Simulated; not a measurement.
With DFT-LDA with PAW potentials, Ge in the diamond structure (Fd-3m) relaxes to a = 5.622 Å. Ge has 4 nearest neighbours from 2.43 Å (tetrahedral).

Electronic character: no gap, with almost no states at the Fermi level (zero-gap or semimetallic).

The bulk modulus is 71.7 GPa. The relaxed-ion elastic constants in GPa are C11 = 121, C12 = 47.1, C44 = 61.4. The elastic constants imply a Debye temperature near 356 K.

Measured, for comparison: gap (eV) 0.79 [static lattice; as given in Anna Miglio, Véronique Brousseau-Couture, Emile Godbout et al., npj Computational Materials (2020), arXiv:2011.12765] against 0.00 (no spin–orbit coupling); a (Å) 5.644 [static lattice; 0 K; as given in Daniel Mejia-Rodriguez, S. B. Trickey, Physical review. B. (2018), arXiv:1807.09216] against 5.622; B₀ (GPa) 77.3 [static lattice; 0 K; as given in arXiv:2110.11888] against 71.7. The calculation is for a static lattice.

Symmetry was held in the LDA relaxation. As this level gives no gap, shear constants depend on the k-mesh and smearing (Fermi–Dirac, 0.1 eV here). Scalar-relativistic: spin–orbit coupling is off unless named, which matters more the heavier the elements.

Potentials: the later of the program's two PAW sets.
